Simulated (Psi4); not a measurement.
Psi4 input (wB97X-D/6-31G*):

```
memory 1500 MB

molecule {
0 2
C    -0.04566875   -0.39730660    0.75842068
N    -0.06068296    0.82151507    0.08928388
C    -0.09709549   -0.43786549   -0.70192434
H     0.80979662    1.34633935    0.06235923
H    -1.03269690   -0.61561274   -1.21833865
H     0.71084104   -0.74816657    1.44822405
H     0.79342538   -0.72213289   -1.25620991
symmetry c1
no_reorient
no_com
}

set {
  basis 6-31G*
  reference uks
  scf_type pk
  dft_radial_points 99
  dft_spherical_points 590
  e_convergence 1e-8
  d_convergence 1e-7
  maxiter 150
}

e = energy('wb97x-d')
print_out(f'\nFINAL {e:.10f} DIPOLE {variable("CURRENT DIPOLE")[0]:.6f} {variable("CURRENT DIPOLE")[1]:.6f} {variable("CURRENT DIPOLE")[2]:.6f}\n')
```

Output:

```
   => Loading Basis Set <=

    Name: 6-31G*
    Role: ORBITAL
    Keyword: BASIS
    atoms 1, 3 entry C          line   111 file 6-31gs.gbs
    atoms 2    entry N          line   128 file 6-31gs.gbs
    atoms 4-7  entry H          line    44 file 6-31gs.gbs

   => WB97X-D: Empirical Dispersion <=

    Chai and Head-Gordon Dispersion Correction
    Chai, J.-D.; Head-Gordon, M. (2010), J. Chem. Phys., 132: 6615-6620

        s6 =       1.000000

         ---------------------------------------------------------
                                   SCF
               by Justin Turney, Rob Parrish, Andy Simmonett
                          and Daniel G. A. Smith
                              UKS Reference
         ---------------------------------------------------------

  ==> Geometry <==

    Molecular point group: c1
    Full point group: C1

    Geometry (in Angstrom), charge = 0, multiplicity = 2:

       Center              X                  Y                   Z               Mass
    ------------   -----------------  -----------------  -----------------  -----------------
         C           -0.045668750000    -0.397306600000     0.758420680000    12.000000000000
         N           -0.060682960000     0.821515070000     0.089283880000    14.003074004430
         C           -0.097095490000    -0.437865490000    -0.701924340000    12.000000000000
         H            0.809796620000     1.346339350000     0.062359230000     1.007825032230
         H           -1.032696900000    -0.615612740000    -1.218338650000     1.007825032230
         H            0.710841040000    -0.748166570000     1.448224050000     1.007825032230
         H            0.793425380000    -0.722132890000    -1.256209910000     1.007825032230

  Running in c1 symmetry.

  Rotational constants: A =      0.90819  B =      0.75087  C =      0.47790 [cm^-1]
  Rotational constants: A =  27226.74639  B =  22510.48933  C =  14327.10845 [MHz]
  Nuclear repulsion =   69.945350107928988

  Charge       = 0
  Multiplicity = 2
  Electrons    = 23
  Nalpha       = 12
  Nbeta        = 11

  ==> Algorithm <==

  SCF Algorithm Type is PK.
  DIIS enabled.
  MOM disabled.
  Fractional occupation disabled.
  Guess Type is SAD.
  Energy threshold   = 1.00e-08
  Density threshold  = 1.00e-07
  Integral threshold = 1.00e-12

  ==> Primary Basis <==

  Basis Set: 6-31G*
    Blend: 6-31G*
    Number of shells: 26
    Number of basis functions: 53
    Number of Cartesian functions: 53
    Spherical Harmonics?: false
    Max angular momentum: 2

  ==> DFT Potential <==

   => LibXC <=

    Version 7.1.2
    S. Lehtola, C. Steigemann, M. J. T. Oliveira, and M. A. L. Marques,  SoftwareX 7, 1–5 (2018) (10.1016/j.softx.2017.11.002)

   => Composite Functional: WB97X-D <=

    wB97X-D Hyb-GGA Exchange-Correlation Functional

    J.-D. Chai and M. Head-Gordon,  Phys. Chem. Chem. Phys. 10, 6615–6620 (2008) (10.1039/B810189B)

    Deriv               =              1
    GGA                 =           TRUE
    Meta                =          FALSE

    Exchange Hybrid     =           TRUE
    MP2 Hybrid          =          FALSE

   => Exchange-Correlation Functionals <=

    1.0000   wB97X-D range-separated functional

   => Exact (HF) Exchange <=

    0.7780            HF,LR [omega = 0.2000]
    0.2220               HF

   => LibXC Density Thresholds  <==

    XC_HYB_GGA_XC_WB97X_D:  1.00E-14

   => Molecular Quadrature <=

    Radial Scheme          =       TREUTLER
    Pruning Scheme         =           NONE
    Nuclear Scheme         =       TREUTLER

    Blocking Scheme        =         OCTREE
    BS radius alpha        =              1
    Pruning alpha          =              1
    Radial Points          =             99
    Spherical Points       =            590
    Total Points           =         386121
    Total Blocks           =           2816
    Max Points             =            256
    Max Functions          =             53
    Weights Tolerance      =       1.00E-15

  ==> Integral Setup <==

  Using in-core PK algorithm.
   Calculation information:
      Number of atoms:                   7
      Number of AO shells:              26
      Number of primitives:             61
      Number of atomic orbitals:        53
      Number of basis functions:        53

      Integral cutoff                 1.00e-12
      Number of threads:                 1

  Performing in-core PK
  Using 3073788 doubles for integral storage.
  We computed 61762 shell quartets total.
  Whereas there are 61776 unique shell quartets.

  Computing range-separated integrals for PK
  We computed 61762 wK shell quartets total.
  Whereas there are 61776 wK unique shell quartets.

  ==> DiskJK: Disk-Based J/K Matrices <==

    J tasked:                  Yes
    K tasked:                  Yes
    wK tasked:                 Yes
    Omega:               2.000E-01
    Schwarz Cutoff:          1E-12


  Cached 100.0% of DFT collocation blocks in 0.560 [GiB].

  Minimum eigenvalue in the overlap matrix is 7.1582990832E-03.
  Reciprocal condition number of the overlap matrix is 1.0143841416E-03.
    Using symmetric orthogonalization.

  ==> Pre-Iterations <==

  SCF Guess: Superposition of Atomic Densities via on-the-fly atomic UHF (no occupation information).

   -------------------------
    Irrep   Nso     Nmo
   -------------------------
     A         53      53
   -------------------------
    Total      53      53
   -------------------------

  ==> Iterations <==

                        Total Energy        Delta E     RMS |[F,P]|

   @UKS iter SAD:  -132.78844462172088   -1.32788e+02   0.00000e+00
   @UKS iter   1:  -133.10583842368118   -3.17394e-01   8.00499e-03 ADIIS/DIIS
   @UKS iter   2:  -133.14309090119676   -3.72525e-02   6.70976e-03 ADIIS/DIIS
   @UKS iter   3:  -133.19752875733542   -5.44379e-02   1.06534e-03 ADIIS/DIIS
   @UKS iter   4:  -133.19883049481533   -1.30174e-03   3.53988e-04 ADIIS/DIIS
   @UKS iter   5:  -133.19906894026380   -2.38445e-04   9.09218e-05 DIIS
   @UKS iter   6:  -133.19909973945397   -3.07992e-05   3.20026e-05 DIIS
   @UKS iter   7:  -133.19910637539456   -6.63594e-06   1.63284e-05 DIIS
   @UKS iter   8:  -133.19910733564137   -9.60247e-07   5.45153e-06 DIIS
   @UKS iter   9:  -133.19910750035342   -1.64712e-07   1.49218e-06 DIIS
   @UKS iter  10:  -133.19910751812176   -1.77683e-08   5.52068e-07 DIIS
   @UKS iter  11:  -133.19910752072551   -2.60374e-09   1.69999e-07 DIIS
   @UKS iter  12:  -133.19910752097172   -2.46217e-10   4.77706e-08 DIIS
  Energy and wave function converged.

  ==> Post-Iterations <==

   Electrons on quadrature grid:
      Nalpha   =   11.9999999970 ; deviation = -3.019e-09
      Nbeta    =   11.0000000599 ; deviation = 5.992e-08
      Ntotal   =   23.0000000569 ; deviation = 5.690e-08

   @Spin Contamination Metric:   3.299220843E-03
   @S^2 Expected:                7.500000000E-01
   @S^2 Observed:                7.532992208E-01
   @S   Expected:                5.000000000E-01
   @S   Observed:                5.000000000E-01

    Orbital Energies [Eh]
    ---------------------

    Alpha Occupied:

       1A    -14.463640     2A    -10.331362     3A    -10.328508
       4A     -1.074055     5A     -0.761061     6A     -0.697492
       7A     -0.621070     8A     -0.539449     9A     -0.451635
      10A     -0.425118    11A     -0.382174    12A     -0.266308

    Alpha Virtual:

      13A      0.169326    14A      0.202308    15A      0.220178
      16A      0.240591    17A      0.278451    18A      0.314386
      19A      0.387133    20A      0.577748    21A      0.634460
      22A      0.654969    23A      0.685778    24A      0.693545
      25A      0.750630    26A      0.789315    27A      0.880745
      28A      0.895642    29A      0.926372    30A      0.991780
      31A      1.003817    32A      1.020815    33A      1.043049
      34A      1.222737    35A      1.392210    36A      1.529513
      37A      1.711194    38A      1.776206    39A      1.892779
      40A      1.972116    41A      2.052386    42A      2.147475
      43A      2.172788    44A      2.335258    45A      2.364112
      46A      2.564888    47A      2.575192    48A      2.659312
      49A      2.703687    50A      2.923271    51A      3.884776
      52A      4.239628    53A      4.413334

    Beta Occupied:

       1A    -14.460770     2A    -10.331222     3A    -10.317226
       4A     -1.064921     5A     -0.752994     6A     -0.675544
       7A     -0.610326     8A     -0.524414     9A     -0.441436
      10A     -0.415356    11A     -0.350604

    Beta Virtual:

      12A      0.036514    13A      0.174582    14A      0.210465
      15A      0.223038    16A      0.253117    17A      0.281571
      18A      0.317654    19A      0.404856    20A      0.585613
      21A      0.650408    22A      0.665598    23A      0.699533
      24A      0.721191    25A      0.759009    26A      0.802341
      27A      0.883543    28A      0.900232    29A      0.932944
      30A      0.998091    31A      1.008155    32A      1.030922
      33A      1.052338    34A      1.232546    35A      1.400614
      36A      1.550101    37A      1.725515    38A      1.789101
      39A      1.919545    40A      1.991776    41A      2.064709
      42A      2.172434    43A      2.200980    44A      2.348418
      45A      2.384926    46A      2.571104    47A      2.597545
      48A      2.683314    49A      2.717379    50A      2.936819
      51A      3.892851    52A      4.268927    53A      4.430935

    Final Occupation by Irrep:
              A
    DOCC [    11 ]
    SOCC [     1 ]
    NA   [    12 ]
    NB   [    11 ]

  @UKS Final Energy:  -133.19910752097172

   => Energetics <=

    Nuclear Repulsion Energy =             69.9453501079289879
    One-Electron Energy =                -317.0886069329794736
    Two-Electron Energy =                 127.0993316659501176
    DFT Exchange-Correlation Energy =     -13.1539513618697654
    Empirical Dispersion Energy =          -0.0012310000015859
    VV10 Nonlocal Energy =                  0.0000000000000000
    Total Energy =                       -133.1991075209717224

  UHF NO Occupations:
  HONO-2 :   10  A 1.9996710
  HONO-1 :   11  A 1.9990358
  HONO-0 :   12  A 1.0000000
  LUNO+0 :   13  A 0.0009642
  LUNO+1 :   14  A 0.0003290
  LUNO+2 :   15  A 0.0001882
  LUNO+3 :   16  A 0.0001375

Computation Completed

Properties will be evaluated at   0.000000,   0.000000,   0.000000 [a0]

Properties computed using the SCF density matrix

 Multipole Moments:

 ------------------------------------------------------------------------------------
     Multipole            Electronic (a.u.)      Nuclear  (a.u.)        Total (a.u.)
 ------------------------------------------------------------------------------------

 L = 1.  Multiply by 2.5417464519 to convert [e a0] to [Debye]
 Dipole X            :          0.7973665           -0.0000000            0.7973665
 Dipole Y            :         -0.1469909            0.0000002           -0.1469907
 Dipole Z            :         -0.2246095           -0.0000002           -0.2246096
 Magnitude           :                                                    0.8413376

 ------------------------------------------------------------------------------------

FINAL -133.1991075210 DIPOLE 0.797366 -0.146991 -0.224610

*** Psi4 exiting successfully. Buy a developer a beer!
```

The geometry given is a B3LYP-D3(BJ)/def2-TZVP minimum.
